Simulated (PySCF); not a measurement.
Computed and published core binding energies of fluoroethene

What was measured (core binding energies): C 1s of C1 291.10 eV [2]; C 1s of C2 293.48 eV [2]; F 1s of F3 693.26 eV [2]. Sources and the comparison follow the method.

Species: fluoroethene, C2H3F.
Atom-mapped SMILES: `[CH2:1]=[CH:2][F:3]`

Computed, not measured: PySCF 2.14.0, delta-SCF UKS SCAN, pcX-2 on the ionised atom, pcseg-1 elsewhere, spin-free X2C. Vertical ΔSCF values, vacuum level as zero.

| atom | environment | level | this calculation (eV) | reference (eV) | difference (eV) | source |
| --- | --- | --- | --- | --- | --- | --- |
| C1 | terminal =CH2 carbon | C 1s | 290.82 | 291.03 | -0.21 | [1] |
| C1 | terminal =CH2 carbon | C 1s | 290.82 | 291.10 | -0.28 | [2] |
| C1 | terminal =CH2 carbon | C 1s | 290.82 | 292.33 | -1.51 | [3] |
| C2 | vinylic C–F carbon | C 1s | 293.30 | 293.44 | -0.14 | [1] |
| C2 | vinylic C–F carbon | C 1s | 293.30 | 293.48 | -0.18 | [2] |
| C2 | vinylic C–F carbon | C 1s | 293.30 | 294.69 | -1.39 | [3] |
| F3 | vinyl fluorine | F 1s | 693.23 | 693.09 | +0.14 | [1] |
| F3 | vinyl fluorine | F 1s | 693.23 | 693.26 | -0.03 | [2] |
| F3 | vinyl fluorine | F 1s | 693.23 | 695.37 | -2.14 | [3] |

[1] computed, CVS-FCI/ACVTZ, gas; Reference energies for non-relativistic core ionization potentials, arXiv:2604.05920 Note: vertical, non-relativistic; basis ACVTZ (aug-cc-pCVXZ family as the paper defines it).
[2] measured, gas; Reference energies for non-relativistic core ionization potentials, arXiv:2604.05920
[3] computed, CVS-FCI/ACVDZ, gas; Reference energies for non-relativistic core ionization potentials, arXiv:2604.05920 Note: vertical, non-relativistic; basis ACVDZ (aug-cc-pCVXZ family as the paper defines it).

Task: How far is it from the measured entries?

Result: Over the 3 different measured values (3 distinct lines) the mean signed difference is -0.16 eV, the mean unsigned one 0.16 eV and the largest 0.28 eV; the computed references in the table aren't counted. The calculation is vertical and has no vibrational structure, and measured positions depend on the energy calibration.

Lowest listed C 1s: C1, bonded to C (double bond) and 2 H. Highest, 2.48 eV above it: C2, bonded to F, C (double bond) and H. Summing the Pauling electronegativity differences to the bonded atoms, each weighted by its formal bond order, gives -0.70 for the lowest site and +1.08 for the highest.

Isolated species at its GFN2-xTB geometry, gas phase.

On an Arm Neoverse V2 with one thread, no GPU (shared host), this took 4.5 s wall.
